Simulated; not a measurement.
**CH₅ (doublet): one geometry, many settings at distance C1–H5 along a hydrogen transfer = 1.372 Å**

Aim: run CH₅ (doublet) at one geometry under a spread of methods and options, and see what each costs and gives.

Method: the settings change from run to run; program: unnamed code, Gaussian basis.

5 further runs of the same task are left out: 3 that didn't finish, 2 set aside as unsound or not needed.

## (1) The geometry

The geometry derives from fragments relaxed apart (PBE0/def2-TZVP) and kept rigid, so it is no stationary point. A hydrogen atom is moved between rigid fragments.

6 atoms, charge 0, spin multiplicity 2.

Atoms are counted from 1 here; the program's logs count them from 0.

Bond lengths: C1–H2 1.090 Å, C1–H3 1.090 Å, C1–H4 1.090 Å. Angles: H2–C1–H3 109.5°, H2–C1–H4 109.5°, H3–C1–H4 109.5°.

## (2) MP2 on UHF/STO-3G

Contents of in.yaml:

```yaml
crystal:
  periodic: [false, false, false]
  atoms:
    - {symbol: C, position_ang: [-0.154373, 0.000000, 0.000000]}
    - {symbol: H, position_ang: [-0.517579, 1.027301, 0.000000]}
    - {symbol: H, position_ang: [-0.517579, -0.513650, 0.889668]}
    - {symbol: H, position_ang: [-0.517579, -0.513650, -0.889669]}
    - {symbol: H, position_ang: [1.217627, 0.000000, 0.000000]}
    - {symbol: H, position_ang: [2.174627, 0.000000, 0.000000]}
basis:
  gaussian: {orbitals: STO-3G}
magnetization: {spin_polarized: true, initial_magnetization: 1}
correlation: {method: mp2, electrons: valence}
scf: {lower_state_search: full}
```

Launch:

```console
$ dft run in.yaml --threads 1 --pin off --events-out ev --progress --plain --max-ram 2393MiB
```

Output:

```text
Functional definition: HF
  name "HF"
  cite "Fock, Z. Phys. 61, 126 (1930) doi:10.1007/BF01340294"
  parent pbe
  exchange = exact_x
  correlation = 0
129 factors; integrals over basis functions are off by at most 6.7e-6 eV
mean field evaluation 1: about -1091.8824 eV, gradient 7.0e0 eV
mean field evaluation 2: about -1091.9296 eV, gradient 6.9e0 eV
mean field evaluation 4: about -1092.5585 eV, gradient 1.2e0 eV
mean field evaluation 8: about -1092.5812 eV, gradient 4.5e-2 eV
mean field evaluation 16: about -1032.2005 eV, gradient 4.0e1 eV
mean field evaluation 32: about -1029.2435 eV, gradient 3.5e1 eV
mean field evaluation 64: about -1092.5813 eV, gradient 1.6e-3 eV
mean field evaluation 96: about -1092.5408 eV, gradient 2.3e-1 eV
mean field -1092.58127305 eV, -40.1516212063 hartree, gradient 2.2e-6 eV, S^2 0.797459; 7 other end points of the search recorded, 0 dependent functions left out
1 core orbitals not correlated: weight in the atoms' cores, before any rotation towards them, 1.000 or more for the frozen orbitals, at most 0.000 for the correlated occupied ones
reference -1092.58127305 eV, -40.1516212063 hartree; 5, 4 occupied and 4, 5 virtual orbitals, 129 factors
second order -1.58171853 eV of doubles, -0.00000000 eV of singles
Total energy: -1094.16299158 eV, -40.2097482901 hartree
```

Run time: 0.12 s. Hardware: 1 thread of AMD EPYC 7R13, shared host.

From the report: ⟨S²⟩ of the determinant 0.797 (pure doublet: 0.75).

## (3) MP2 on UHF/cc-pVDZ

Edit in.yaml of step 2 so:

```diff
@@ -10,5 +10,5 @@
 basis:
-  gaussian: {orbitals: STO-3G}
+  gaussian: {orbitals: cc-pVDZ}
 magnetization: {spin_polarized: true, initial_magnetization: 1}
-correlation: {method: mp2, electrons: valence}
-scf: {lower_state_search: full}
+correlation: {method: mp2, electrons: all}
+accuracy: high
```

The command is unchanged.

Output:

```text
Functional definition: HF
  name "HF"
  cite "Fock, Z. Phys. 61, 126 (1930) doi:10.1007/BF01340294"
  parent pbe
  exchange = exact_x
  correlation = 0
867 factors; integrals over basis functions are off by at most 3.1e-9 eV
mean field evaluation 1: about -1105.1967 eV, gradient 1.2e1 eV
mean field evaluation 2: about -1105.1964 eV, gradient 1.2e1 eV
mean field evaluation 4: about -1106.3063 eV, gradient 1.9e0 eV
mean field evaluation 8: about -1106.3562 eV, gradient 1.8e-3 eV
mean field -1106.35620870 eV, -40.6578407544 hartree, gradient 2.3e-8 eV, S^2 0.790718; 0 other end points of the search recorded, 0 dependent functions left out
reference -1106.35620870 eV, -40.6578407544 hartree; 6, 5 occupied and 33, 34 virtual orbitals, 867 factors
second order -4.61440773 eV of doubles, -0.00000000 eV of singles
Total energy: -1110.97061643 eV, -40.8274171108 hartree
```

Wall time 0.27 s (1 thread of AMD EPYC 7R13, shared host).

From the report: ⟨S²⟩ of the determinant 0.791 (pure doublet: 0.75).

## (4) MRCISD+Q(relaxed)(3,8)/6-31G*

Edit in.yaml of step 3 so:

```diff
@@ -10,5 +10,5 @@
 basis:
-  gaussian: {orbitals: cc-pVDZ}
-magnetization: {spin_polarized: true, initial_magnetization: 1}
-correlation: {method: mp2, electrons: all}
-accuracy: high
+  gaussian: {orbitals: "6-31G*"}
+magnetization: {spin_polarized: false, initial_magnetization: 1}
+correlation: {method: fic_mrcisd_q_relaxed, electrons: outside_noble_gas, active_space: {window: {electrons: 3, orbitals: 8}}}
+scf: {lower_state_search: off}
```

Same command.

Output, shortened:

```text
Functional definition: HF
  name "HF"
  cite "Fock, Z. Phys. 61, 126 (1930) doi:10.1007/BF01340294"
  parent pbe
[...]
302 factors; integrals over basis functions are off by at most 9.2e-4 eV
[...]
mean field -1105.83372581 eV, -40.6386398625 hartree, gradient 9.6e-6 eV, S^2 0.750000; 0 other end points of the search recorded, 0 dependent functions left out
reference -1105.83372581 eV, -40.6386398625 hartree; 6, 5 occupied and 19, 20 virtual orbitals, 302 factors
state -1106.65640541 eV, -40.6688727803 hartree
contracted CI cycle   1: correlation 0.00000000 eV, 0.0000000000 hartree, residual 1.69e1 eV
contracted CI cycle   2: correlation -3.46191760 eV, -0.1272231252 hartree, residual 4.69e0 eV
contracted CI cycle   3: correlation -3.76422526 eV, -0.1383327269 hartree, residual 1.86e0 eV
contracted CI cycle   4: correlation -3.81167164 eV, -0.1400763490 hartree, residual 8.48e-1 eV
contracted CI cycle   5: correlation -3.82111442 eV, -0.1404233648 hartree, residual 3.42e-1 eV
contracted CI cycle   6: correlation -3.82263478 eV, -0.1404792369 hartree, residual 1.35e-1 eV
contracted CI cycle   7: correlation -3.82288084 eV, -0.1404882796 hartree, residual 5.64e-2 eV
contracted CI cycle   8: correlation -3.82292440 eV, -0.1404898806 hartree, residual 2.41e-2 eV
contracted CI cycle   9: correlation -3.82293256 eV, -0.1404901804 hartree, residual 1.03e-2 eV
contracted CI cycle  10: correlation -3.82293399 eV, -0.1404902328 hartree, residual 3.96e-3 eV
contracted CI cycle  11: correlation -3.82293419 eV, -0.1404902403 hartree, residual 1.53e-3 eV
contracted CI cycle  12: correlation -3.82293422 eV, -0.1404902414 hartree, residual 5.89e-4 eV
state -1106.65640541 eV, -40.6688727803 hartree; corrected -1110.73452123 eV, -40.8187407722 hartree
Total energy: -1110.73452123 eV, -40.8187407722 hartree
Checks for a lower state left out: stability, starts, cluster_reference, orbital_swaps, neighbouring_geometries, increment
```

Run time: 1.9 s. Hardware: 1 thread of AMD EPYC 7R13, shared host.

From the report: 154 determinants; active occupations 1.97, 1.00, 0.02, 0.00, 0.00, 0.00, 0.00, 0.00.

## (5) CCSDT/cc-pVDZ

Edit in.yaml of step 4 so:

```diff
@@ -10,5 +10,6 @@
 basis:
-  gaussian: {orbitals: "6-31G*"}
-magnetization: {spin_polarized: false, initial_magnetization: 1}
-correlation: {method: fic_mrcisd_q_relaxed, electrons: outside_noble_gas, active_space: {window: {electrons: 3, orbitals: 8}}}
-scf: {lower_state_search: off}
+  gaussian: {orbitals: cc-pVDZ}
+magnetization: {spin_polarized: true, initial_magnetization: 1}
+hamiltonian: {xc: {name: B3LYP}}
+correlation: {method: ccsdt, electrons: valence}
+accuracy: high
```

Launched as before.

Output, shortened:

```text
Functional definition: B3LYP
  name "B3LYP"
  cite "Stephens, Devlin, Chabalowski & Frisch, J. Phys. Chem. 98, 11623 (1994) doi:10.1021/j100096a001"
  cite "Becke, Phys. Rev. A 38, 3098 (1988) doi:10.1103/PhysRevA.38.3098"
  cite "Lee, Yang & Parr, Phys. Rev. B 37, 785 (1988) doi:10.1103/PhysRevB.37.785"
  cite "Vosko, Wilk & Nusair, Can. J. Phys. 58, 1200 (1980) doi:10.1139/p80-159"
[...]
867 factors; integrals over basis functions are off by at most 3.1e-9 eV
[...]
mean field -1115.68452079 eV, -41.0006499009 hartree, gradient 6.5e-8 eV, S^2 0.758264; 0 other end points of the search recorded, 0 dependent functions left out
1 core orbitals not correlated: weight in the atoms' cores, before any rotation towards them, 1.000 or more for the frozen orbitals, at most 0.000 for the correlated occupied ones
reference -1106.14210738 eV, -40.6499726762 hartree; 5, 4 occupied and 33, 34 virtual orbitals, 867 factors
second order -4.76002144 eV of doubles, -0.14189658 eV of singles
cycle   1  -5.34799610 eV  change   -4.5e-1 eV  update   5.6e-2
[...]
cycle  21  -5.68953591 eV  change  -9.6e-11 eV  update  6.6e-10
Total energy: -1111.83164329 eV, -40.8590592644 hartree
```

Run time: 8 s. Hardware: 1 thread of AMD EPYC 7R13, shared host.

From the report: ⟨S²⟩ of the determinant 0.758 (pure doublet: 0.75); correlation -5.6895 eV; T1 0.009; largest double amplitude 0.07. The orbitals are Kohn-Sham ones, so correlation energy and T1 don't compare with those on Hartree-Fock orbitals.

## (6) The runs in one table

Where basis and cores are those of an earlier UCCSDT(Q)/cc-pVDZ run (-1111.8536 eV), and the state is the same kind, the miss against it is given.

| level | correlated | functions | energy (eV) | from UCCSDT(Q) (meV) | time |
| --- | --- | --- | --- | --- | --- |
| MP2 on UHF/STO-3G | valence | 10 | -1094.1630 |  | 0.12 s |
| MP2 on UHF/cc-pVDZ | all | 39 | -1110.9706 |  | 0.27 s |
| MRCISD+Q(relaxed)(3,8)/6-31G* | outside noble gas | 25 | -1110.7345 |  | 1.9 s |
| CCSDT/cc-pVDZ (on B3LYP orbitals) | valence | 39 | -1111.8316 | 22.0 | 8 s |

## (7) Summary of results

| quantity | value |
| --- | --- |
| runs | 4 |
| quickest | MP2 on UHF/STO-3G, 0.12 s |
| slowest | CCSDT/cc-pVDZ (on B3LYP orbitals), 8 s |

In words: Total energies in different bases, with other cores or another treatment of relativity can't be set against each other. CCSDT/cc-pVDZ (on B3LYP orbitals) took 67 times as long as MP2 on UHF/STO-3G; the jobs differ in more than the method. Cores frozen from Kohn-Sham orbitals shift the total energy.
